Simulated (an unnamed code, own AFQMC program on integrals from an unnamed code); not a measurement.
# CH₃Al (singlet): quantum Monte Carlo beside coupled cluster at scale of all distances = 1.974, cc-pVDZ

How near does AFQMC come to the top of the ladder for CH₃Al (singlet)?

Method: cc-pVDZ, frozen cores; program: unnamed code, Gaussian basis, and an in-house AFQMC program on its integrals; all values are calculated.

Plan: PBE (unrestricted); r2SCAN (unrestricted); PBE0 (unrestricted); B3LYP (unrestricted); wB97M-V (unrestricted); B2PLYP (unrestricted); CCSD(T) on RHF; CCSDT(Q) on RHF; Phaseless AFQMC, CISD trial on RHF; Phaseless AFQMC, single-determinant trial on RHF; UHF; CCSD(T) on UHF; CCSDT(Q) on UHF; Phaseless AFQMC, CISD trial on UHF; Phaseless AFQMC, single-determinant trial on UHF.

3 further runs of the same task are left out: 3 that didn't finish.

### Step 1. The system

The geometry derives from a PBE0/def2-TZVP stationary point (not a proven minimum). All distances are scaled together.

5 atoms, charge 0, spin multiplicity 1.

Atoms are counted from 1 here; the program's logs count them from 0.

No contacts short enough for the rule that draws bonds.

### Step 2. PBE (unrestricted)

File in.yaml:

```yaml
crystal:
  periodic: [false, false, false]
  atoms:
    - {symbol: Al, position_ang: [-0.045201, 0.000001, 1.154687]}
    - {symbol: C, position_ang: [0.088942, -0.000001, -2.360407]}
    - {symbol: H, position_ang: [0.317061, 0.000002, 4.238103]}
    - {symbol: H, position_ang: [-0.083455, 1.801289, -3.510558]}
    - {symbol: H, position_ang: [-0.083455, -1.801293, -3.510556]}
basis:
  gaussian: {orbitals: cc-pVDZ}
magnetization: {spin_polarized: true, initial_magnetization: 0}
hamiltonian: {xc: {name: PBE}}
output: {orbitals: {seedname: orbitals}}
```

Run with:

```sh
$ dft run in.yaml --threads 1 --pin off --events-out ev --progress --plain --max-ram 1382MiB
```

Standard output:

```text
Functional definition: PBE
  name "PBE"
  cite "Perdew, Burke & Ernzerhof, Phys. Rev. Lett. 77, 3865 (1996) doi:10.1103/PhysRevLett.77.3865"
  parent pbe
  parameter kappa = 0.804
  parameter beta = 0.06672455060314922
  exchange = pbe_x(kappa = kappa, mu = beta*pi^2/3)
  correlation = pbe_c(beta = beta)
607 factors; their error is unknown
mean field evaluation 1: about -7659.2730 eV, gradient 1.3e1 eV
mean field evaluation 2: about -7605.9659 eV, gradient 7.7e1 eV
mean field evaluation 4: about -7647.8232 eV, gradient 2.0e1 eV
mean field evaluation 8: about -7662.8036 eV, gradient 9.3e-2 eV
mean field evaluation 16: about -7662.8194 eV, gradient 4.1e-1 eV
mean field evaluation 32: about -7663.2329 eV, gradient 3.2e-5 eV
mean field evaluation 64: about -7663.2329 eV, gradient 5.5e-3 eV
mean field evaluation 96: about -7661.4304 eV, gradient 3.2e0 eV
mean field evaluation 128: about -7663.2329 eV, gradient 1.0e-4 eV
mean field evaluation 160: about -7662.9871 eV, gradient 1.8e0 eV
mean field evaluation 192: about -7647.8054 eV, gradient 2.4e1 eV
mean field evaluation 224: about -7661.3756 eV, gradient 4.5e0 eV
mean field evaluation 256: about -7663.0695 eV, gradient 3.0e0 eV
mean field -7663.23290008 eV, -281.6186147521 hartree, gradient 7.1e-6 eV, S^2 1.362861; 16 other end points of the search recorded, 0 dependent functions left out
reference -7663.23295171 eV, -281.6186166495 hartree; 11, 11 occupied and 36, 36 virtual orbitals, 607 factors
Total energy: -7663.23295171 eV, -281.6186166495 hartree
```

It took 6 s on 1 thread of Intel Xeon 6975P-C (Granite Rapids), shared host.

From the report: ⟨S²⟩ of the determinant 1.363 (pure singlet: 0.00). The determinant is far from a pure spin state, so its energy mixes those of several spin states (harmless only where they are near-degenerate, as at dissociation).

### Step 3. r2SCAN (unrestricted)

in.yaml, as its differences from that of step 2:

```diff
@@ -11,3 +11,2 @@
 magnetization: {spin_polarized: true, initial_magnetization: 0}
-hamiltonian: {xc: {name: PBE}}
-output: {orbitals: {seedname: orbitals}}
+hamiltonian: {xc: {name: r2SCAN}}
```

Same command.

Standard output (excerpt; [...] marks lines left out):

```text
Functional definition: r2SCAN
  name "r2SCAN"
  cite "Furness, Kaplan, Ning, Perdew & Sun, J. Phys. Chem. Lett. 11, 8208 (2020) doi:10.1021/acs.jpclett.0c02405"
  cite "Furness, Kaplan, Ning, Perdew & Sun, J. Phys. Chem. Lett. 11, 9248 (2020) doi:10.1021/acs.jpclett.0c03077"
  parent r2scan
[...]
607 factors; their error is unknown
[...]
mean field -7666.91137002 eV, -281.7537960290 hartree, gradient 1.4e-5 eV, S^2 1.897191; 12 other end points of the search recorded, 0 dependent functions left out
reference -7666.91138752 eV, -281.7537966723 hartree; 11, 11 occupied and 36, 36 virtual orbitals, 607 factors
Total energy: -7666.91138752 eV, -281.7537966723 hartree
```

Run time: 11 s. Hardware: 1 thread of Intel Xeon 6975P-C (Granite Rapids), shared host.

From the report: ⟨S²⟩ of the determinant 1.897 (pure singlet: 0.00). The determinant is far from a pure spin state, so its energy mixes those of several spin states (harmless only where they are near-degenerate, as at dissociation).

### Step 4. PBE0 (unrestricted)

in.yaml, as its differences from that of step 3:

```diff
@@ -11,2 +11,3 @@
 magnetization: {spin_polarized: true, initial_magnetization: 0}
-hamiltonian: {xc: {name: r2SCAN}}
+hamiltonian: {xc: {name: PBE0}}
+output: {orbitals: {seedname: orbitals}}
```

The command is unchanged.

Standard output (excerpt; [...] marks lines left out):

```text
Functional definition: PBE0
  name "PBE0"
  cite "Adamo & Barone, J. Chem. Phys. 110, 6158 (1999) doi:10.1063/1.478522"
  cite "Perdew, Burke & Ernzerhof, Phys. Rev. Lett. 77, 3865 (1996) doi:10.1103/PhysRevLett.77.3865"
  parent pbe
[...]
441 factors; integrals over basis functions are off by at most 1.3e-3 eV
[...]
mean field -7663.50075155 eV, -281.6284581120 hartree, gradient 4.8e-6 eV, S^2 1.958655; 16 other end points of the search recorded, 0 dependent functions left out
reference -7663.50079169 eV, -281.6284595873 hartree; 11, 11 occupied and 36, 36 virtual orbitals, 441 factors
Total energy: -7663.50079169 eV, -281.6284595873 hartree
```

Run time: 8 s. Hardware: 1 thread of Intel Xeon 6975P-C (Granite Rapids), shared host.

From the report: ⟨S²⟩ of the determinant 1.959 (pure singlet: 0.00). The determinant is far from a pure spin state, so its energy mixes those of several spin states (harmless only where they are near-degenerate, as at dissociation).

### Step 5. B3LYP (unrestricted)

in.yaml, as its differences from that of step 4:

```diff
@@ -11,3 +11,2 @@
 magnetization: {spin_polarized: true, initial_magnetization: 0}
-hamiltonian: {xc: {name: PBE0}}
-output: {orbitals: {seedname: orbitals}}
+hamiltonian: {xc: {name: B3LYP}}
```

The command is unchanged.

Standard output (excerpt; [...] marks lines left out):

```text
Functional definition: B3LYP
  name "B3LYP"
  cite "Stephens, Devlin, Chabalowski & Frisch, J. Phys. Chem. 98, 11623 (1994) doi:10.1021/j100096a001"
  cite "Becke, Phys. Rev. A 38, 3098 (1988) doi:10.1103/PhysRevA.38.3098"
  cite "Lee, Yang & Parr, Phys. Rev. B 37, 785 (1988) doi:10.1103/PhysRevB.37.785"
  cite "Vosko, Wilk & Nusair, Can. J. Phys. 58, 1200 (1980) doi:10.1139/p80-159"
[...]
441 factors; integrals over basis functions are off by at most 1.3e-3 eV
[...]
mean field -7669.16294413 eV, -281.8365398513 hartree, gradient 3.8e-6 eV, S^2 1.707049; 16 other end points of the search recorded, 0 dependent functions left out
reference -7669.16326826 eV, -281.8365517631 hartree; 11, 11 occupied and 36, 36 virtual orbitals, 441 factors
Total energy: -7669.16326826 eV, -281.8365517631 hartree
```

Wall time 7.5 s (1 thread of Intel Xeon 6975P-C (Granite Rapids), shared host).

From the report: ⟨S²⟩ of the determinant 1.707 (pure singlet: 0.00). The determinant is far from a pure spin state, so its energy mixes those of several spin states (harmless only where they are near-degenerate, as at dissociation).

### Step 6. wB97M-V (unrestricted)

in.yaml, as its differences from that of step 5:

```diff
@@ -11,2 +11,3 @@
 magnetization: {spin_polarized: true, initial_magnetization: 0}
-hamiltonian: {xc: {name: B3LYP}}
+hamiltonian: {xc: {name: wB97M-V}}
+output: {orbitals: {seedname: orbitals}}
```

Same command.

Standard output (excerpt; [...] marks lines left out):

```text
Functional definition: wB97M-V
  name "wB97M-V"
  cite "Mardirossian & Head-Gordon, J. Chem. Phys. 144, 214110 (2016) doi:10.1063/1.4952647"
  cite "Becke, J. Chem. Phys. 107, 8554 (1997) doi:10.1063/1.475007"
  cite "Vydrov & Van Voorhis, J. Chem. Phys. 133, 244103 (2010) doi:10.1063/1.3521275"
  # Of w^i u^j: cxij and so on, Table III.
[...]
  gx(w, u) = 1 - cx + cx01*u + cx10*w
  gss(w, u) = css00 + css04*u^4 + css10*w + css20*w^2 + css43*w^4*u^3
  gos(w, u) = cos00 + cos10*w + (cos20 + cos21*u)*w^2 + (cos60 + cos61*u)*w^6
[...]
      + integral(e_c_pw_mod_opposite_spin*gos(b97_w_opposite, b97_u_opposite)) + vv10(b, c)
441 factors; integrals over basis functions are off by at most 1.3e-3 eV
165 factors; integrals over basis functions are off by at most 3.1e-5 eV
[...]
mean field -7666.49829033 eV, -281.7386156304 hartree, gradient 1.8e-6 eV, S^2 1.974735; 16 other end points of the search recorded, 0 dependent functions left out
reference -7666.49834037 eV, -281.7386174693 hartree; 11, 11 occupied and 36, 36 virtual orbitals, 441 factors
Total energy: -7666.49834037 eV, -281.7386174693 hartree
```

It took 28 s on 1 thread of Intel Xeon 6975P-C (Granite Rapids), shared host.

From the report: ⟨S²⟩ of the determinant 1.975 (pure singlet: 0.00). The determinant is far from a pure spin state, so its energy mixes those of several spin states (harmless only where they are near-degenerate, as at dissociation).

### Step 7. B2PLYP (unrestricted)

in.yaml, as its differences from that of step 6:

```diff
@@ -11,3 +11,3 @@
 magnetization: {spin_polarized: true, initial_magnetization: 0}
-hamiltonian: {xc: {name: wB97M-V}}
-output: {orbitals: {seedname: orbitals}}
+hamiltonian: {xc: {name: B2PLYP}}
+correlation: {electrons: outside_noble_gas}
```

Launched as before.

Standard output (excerpt; [...] marks lines left out):

```text
Functional definition: B2PLYP
  name "B2PLYP"
  cite "Grimme, J. Chem. Phys. 124, 034108 (2006) doi:10.1063/1.2148954"
  cite "Becke, Phys. Rev. A 38, 3098 (1988) doi:10.1103/PhysRevA.38.3098"
  cite "Lee, Yang & Parr, Phys. Rev. B 37, 785 (1988) doi:10.1103/PhysRevB.37.785"
[...]
441 factors; integrals over basis functions are off by at most 1.3e-3 eV
[...]
mean field -7662.29163730 eV, -281.5840239831 hartree, gradient 2.2e-6 eV, S^2 2.247769; 18 other end points of the search recorded, 0 dependent functions left out
6 core orbitals not correlated: weight in the atoms' cores, before any rotation towards them, 1.000 or more for the frozen orbitals, at most 0.000 for the correlated occupied ones
reference -7662.29184355 eV, -281.5840315627 hartree; 5, 5 occupied and 36, 36 virtual orbitals, 441 factors
second order -4.22668321 eV of doubles, -0.00000000 eV of singles
Total energy: -7663.43304802 eV, -281.6259700533 hartree
```

Run time: 13 s. Hardware: 1 thread of Intel Xeon 6975P-C (Granite Rapids), shared host.

From the report: ⟨S²⟩ of the determinant 2.248 (pure singlet: 0.00). The determinant is far from a pure spin state, so its energy mixes those of several spin states (harmless only where they are near-degenerate, as at dissociation).

### Step 8. CCSD(T) on RHF

in.yaml, as its differences from that of step 7:

```diff
@@ -10,4 +10,3 @@
   gaussian: {orbitals: cc-pVDZ}
-magnetization: {spin_polarized: true, initial_magnetization: 0}
-hamiltonian: {xc: {name: B2PLYP}}
-correlation: {electrons: outside_noble_gas}
+magnetization: {spin_polarized: false}
+correlation: {method: ccsd_t, electrons: outside_noble_gas, hamiltonian_folder: ham}
```

Same command.

Standard output (excerpt; [...] marks lines left out):

```text
Functional definition: HF
  name "HF"
  cite "Fock, Z. Phys. 61, 126 (1930) doi:10.1007/BF01340294"
  parent pbe
[...]
441 factors; integrals over basis functions are off by at most 1.3e-3 eV
[...]
mean field -7644.10339200 eV, -280.9156182967 hartree, gradient 5.8e-6 eV, S^2 0.000000; 4 other end points of the search recorded, 0 dependent functions left out; unrestricted orbitals would lower it
[...]
determinant -7644.10339200 eV, -280.9156182967 hartree, with singles and doubles -7652.70024811 eV, -281.2315469316 hartree
determinant -7640.84772870 eV, -280.7959748771 hartree, with singles and doubles -7649.08059088 eV, -281.0985269816 hartree
unrestricted determinant -7648.47986207 eV, -281.0764506050 hartree, S^2 2.6575
6 core orbitals not correlated: weight in the atoms' cores, before any rotation towards them, 1.000 or more for the frozen orbitals, at most 0.000 for the correlated occupied ones
reference -7644.10339200 eV, -280.9156182967 hartree; 5, 5 occupied and 36, 36 virtual orbitals, 441 factors
second order -6.03508506 eV of doubles, -0.00000000 eV of singles
cycle   1  -8.60558770 eV  change   -8.7e-3 eV  update   1.5e-2
[...]
cycle  27  -8.64283693 eV  change    2.9e-6 eV  update   1.2e-5
perturbative correction -0.55707776 eV, -0.0204722302 hartree
Total energy: -7653.30330670 eV, -281.2537089259 hartree
```

Wall time 3.2 s (1 thread of Intel Xeon 6975P-C (Granite Rapids), shared host).

From the report: correlation -9.1999 eV; T1 0.062; largest double amplitude 0.24.

This run also writes the integrals to the folder ham.

### Step 9. CCSDT(Q) on RHF

in.yaml, as its differences from that of step 8:

```diff
@@ -11,2 +11,2 @@
 magnetization: {spin_polarized: false}
-correlation: {method: ccsd_t, electrons: outside_noble_gas, hamiltonian_folder: ham}
+correlation: {method: ccsdt_q, electrons: outside_noble_gas}
```

The command is unchanged.

Standard output (excerpt; [...] marks lines left out):

```text
Functional definition: HF
  name "HF"
  cite "Fock, Z. Phys. 61, 126 (1930) doi:10.1007/BF01340294"
  parent pbe
[...]
843 factors; integrals over basis functions are off by at most 1.6e-7 eV
[...]
mean field -7644.10341520 eV, -280.9156191493 hartree, gradient 5.9e-6 eV, S^2 0.000000; 4 other end points of the search recorded, 0 dependent functions left out; unrestricted orbitals would lower it
[...]
determinant -7644.10341520 eV, -280.9156191493 hartree, with singles and doubles -7652.70030583 eV, -281.2315490527 hartree
determinant -7640.84780191 eV, -280.7959775675 hartree, with singles and doubles -7649.08072610 eV, -281.0985319511 hartree
[...]
unrestricted determinant -7648.47991589 eV, -281.0764525831 hartree, S^2 2.6575
6 core orbitals not correlated: weight in the atoms' cores, before any rotation towards them, 1.000 or more for the frozen orbitals, at most 0.000 for the correlated occupied ones
reference -7644.10341520 eV, -280.9156191493 hartree; 5, 5 occupied and 36, 36 virtual orbitals, 843 factors
second order -6.03523491 eV of doubles, -0.00000000 eV of singles
cycle   1  -7.08161963 eV  change    -1.0e0 eV  update   2.0e-1
[...]
cycle  58  -9.27079828 eV  change   -2.7e-8 eV  update   1.1e-6
perturbative correction -0.01403294 eV, -0.0005157009 hartree
Total energy: -7653.38824642 eV, -281.2568304031 hartree
```

It took 12 s on 1 thread of Intel Xeon 6975P-C (Granite Rapids), shared host.

From the report: correlation -9.2848 eV; T1 0.092; largest double amplitude 0.26.

### Step 10. Phaseless AFQMC, CISD trial on RHF

It reads the integrals that the CCSD(T) run on this determinant wrote.

Run with:

```sh
$ afqmc ham --method phaseless --trial cisd --walkers 60 --populations 1 --least-time 40 --time-step 0.005 --steps-per-block 50 --equilibration-blocks 40 --max-blocks 300 --target-error 0.00076 --factor-cut 1e-05 --seed 2830 --release-times 0.24,0.51,0.99,1.62,2.4 --release-step 0.03 --release-every 4 --taylor-order 6
```

Standard output:

```text
orbitals 41  electrons 5 5  factors 255 of 441
reference energy -280.91561830 Eh
CCSD correlation -0.31761767 Eh in 32 cycles, weight of the determinant in the CISD state 0.6023
energy of the start -281.233236 Eh
 block  time / (1/Eh)  mean weight  energy / Eh
     1     0.250  0.9998  -281.224081
     2     0.500  0.9989  -281.220365
     3     0.750  0.9982  -281.221650
     4     1.000  1.0012  -281.222500
     5     1.250  0.9982  -281.219316
     6     1.500  0.9988  -281.217185
     7     1.750  1.0022  -281.223504
     8     2.000  0.9996  -281.226899
     9     2.250  0.9992  -281.232624
    10     2.500  1.0000  -281.223494
    17     4.250  0.9995  -281.227403
    25     6.250  0.9992  -281.238122
    33     8.250  1.0004  -281.242982
    41    10.250  0.9967  -281.202236
    49    12.250  1.0008  -281.225253
    57    14.250  0.9995  -281.240212
    65    16.250  0.9996  -281.239786
    73    18.250  0.9996  -281.241573
    81    20.250  1.0007  -281.261320
    89    22.250  1.0001  -281.219173
    97    24.250  0.9991  -281.242871
   105    26.250  0.9981  -281.240623
   113    28.250  1.0001  -281.194341
   121    30.250  1.0006  -281.230428
   129    32.250  0.9987  -281.228750
   137    34.250  1.0004  -281.248229
   145    36.250  0.9991  -281.240257
   153    38.250  0.9966  -281.227109
   161    40.250  0.9995  -281.216525
   169    42.250  1.0006  -281.214299
   177    44.250  1.0016  -281.248736
   185    46.250  1.0021  -281.239670
   193    48.250  1.0013  -281.275089
   201    50.250  0.9975  -281.248152
   209    52.250  1.0011  -281.243450
   217    54.250  0.9984  -281.192399
   225    56.250  0.9987  -281.206479
   233    58.250  0.9985  -281.244293
   241    60.250  0.9976  -281.237867
   249    62.250  1.0008  -281.227752
   257    64.250  1.0010  -281.254200
   265    66.250  1.0008  -281.227215
   273    68.250  0.9994  -281.240524
   281    70.250  0.9968  -281.249936
   289    72.250  1.0018  -281.232496
   297    74.250  1.0001  -281.250800
   305    76.250  1.0001  -281.240494
   313    78.250  0.9976  -281.243573
   321    80.250  1.0001  -281.262265
   329    82.250  0.9995  -281.243386
   337    84.250  0.9993  -281.235992
blocks merged  error / Eh  count
     1  0.000964  300
     2  0.001160  150
     4  0.001294  75
     8  0.001373  37
    16  0.001672  18
    32  0.001926  9
released: time / (1/Eh)  energy / Eh  error  mean overlap
  0.24  -281.238090  0.001611  1.0072
  0.51  -281.240558  0.002138  1.0124
  0.99  -281.242812  0.002201  1.0055
  1.62  -281.246071  0.003646  1.0021
  2.40  -281.257414  0.006893  0.9828
energy -281.237664 +/- 0.001672 Eh
```

Hardware: 1 thread of Intel Xeon 6975P-C (Granite Rapids), shared host.

Energy -7652.8667 ± 0.0455 eV. Caveats: constraint bias not in the error; error above the target.

### Step 11. Phaseless AFQMC, single-determinant trial on RHF

It reads the integrals that the CCSD(T) run on this determinant wrote.

Run with:

```sh
$ afqmc ham --method phaseless --trial hf --walkers 120 --populations 1 --least-time 40 --time-step 0.005 --steps-per-block 20 --equilibration-blocks 160 --max-blocks 600 --target-error 0.00228 --factor-cut 1e-05 --seed 3601 --taylor-order 6
```

Standard output:

```text
orbitals 41  electrons 5 5  factors 255 of 441
reference energy -280.91561830 Eh
CCSD correlation -0.31761767 Eh in 32 cycles, weight of the determinant in the CISD state 0.6023
energy of the start -280.915618 Eh
 block  time / (1/Eh)  mean weight  energy / Eh
     1     0.100  1.0024  -280.946968
     2     0.200  1.0005  -280.969198
     3     0.300  1.0003  -280.995476
     4     0.400  1.0026  -281.015244
     5     0.500  1.0007  -281.040933
     6     0.600  1.0016  -281.061246
     7     0.700  1.0015  -281.067678
     8     0.800  0.9996  -281.076795
     9     0.900  1.0008  -281.095714
    10     1.000  1.0000  -281.090655
    20     2.000  1.0001  -281.155046
    39     3.900  1.0017  -281.189018
    58     5.800  0.9997  -281.194599
    77     7.700  1.0002  -281.181465
    96     9.600  1.0006  -281.191162
   115    11.500  1.0013  -281.224092
   134    13.400  1.0032  -281.255894
   153    15.300  1.0000  -281.200434
   172    17.200  1.0003  -281.269492
   191    19.100  0.9975  -281.193893
   210    21.000  1.0002  -281.177021
   229    22.900  1.0016  -281.222120
   248    24.800  1.0005  -281.183629
   267    26.700  1.0010  -281.180685
   286    28.600  0.9985  -281.235127
   305    30.500  0.9977  -281.186157
   324    32.400  0.9979  -281.127008
   343    34.300  0.9989  -281.205642
   362    36.200  0.9998  -281.158439
   381    38.100  0.9989  -281.207602
   400    40.000  1.0007  -281.293730
   419    41.900  1.0006  -281.251847
   438    43.800  1.0014  -281.275525
   457    45.700  1.0023  -281.204572
   476    47.600  0.9992  -281.202218
   495    49.500  0.9995  -281.218432
   514    51.400  0.9994  -281.166597
   533    53.300  1.0012  -281.190374
   552    55.200  0.9984  -281.223409
   571    57.100  0.9992  -281.234873
   590    59.000  0.9982  -281.177404
   609    60.900  1.0004  -281.197697
   628    62.800  1.0004  -281.240398
   647    64.700  0.9983  -281.205208
   666    66.600  1.0019  -281.207405
   685    68.500  0.9986  -281.199696
   704    70.400  1.0009  -281.260438
   723    72.300  1.0024  -281.145156
   742    74.200  1.0018  -281.238473
blocks merged  error / Eh  count
     1  0.001954  600
     2  0.002505  300
     4  0.003344  150
     8  0.004322  75
    16  0.005137  37
    32  0.005421  18
    64  0.006824  9
energy -281.215723 +/- 0.005421 Eh
```

Energy -7652.2697 ± 0.1475 eV. Caveats: constraint bias not in the error; error above the target. The error still grows with block length (0.1398 to 0.1857 eV), so the bar may be too small.

### Step 12. UHF

in.yaml, as its differences from that of step 9:

```diff
@@ -10,3 +10,4 @@
   gaussian: {orbitals: cc-pVDZ}
-magnetization: {spin_polarized: false}
-correlation: {method: ccsdt_q, electrons: outside_noble_gas}
+magnetization: {spin_polarized: true, initial_magnetization: 0}
+hamiltonian: {xc: hf}
+output: {orbitals: {seedname: orbitals}}
```

Run with:

```sh
$ dft run in.yaml --threads 1 --pin off --events-out ev --progress --plain --max-ram 1382MiB
```

Standard output (excerpt; [...] marks lines left out):

```text
Functional definition: HF
  name "HF"
  cite "Fock, Z. Phys. 61, 126 (1930) doi:10.1007/BF01340294"
  parent pbe
[...]
441 factors; integrals over basis functions are off by at most 1.3e-3 eV
[...]
mean field -7648.47986207 eV, -281.0764506051 hartree, gradient 1.7e-6 eV, S^2 2.657544; 12 other end points of the search recorded, 0 dependent functions left out
reference -7648.47986207 eV, -281.0764506051 hartree; 11, 11 occupied and 36, 36 virtual orbitals, 441 factors
Total energy: -7648.47986207 eV, -281.0764506051 hartree
```

Run time: 2 s. Hardware: 1 thread of Intel Xeon 6975P-C (Granite Rapids), shared host.

From the report: ⟨S²⟩ of the determinant 2.658 (pure singlet: 0.00). The determinant is far from a pure spin state, so its energy mixes those of several spin states (harmless only where they are near-degenerate, as at dissociation).

[end of part 1 of 2]
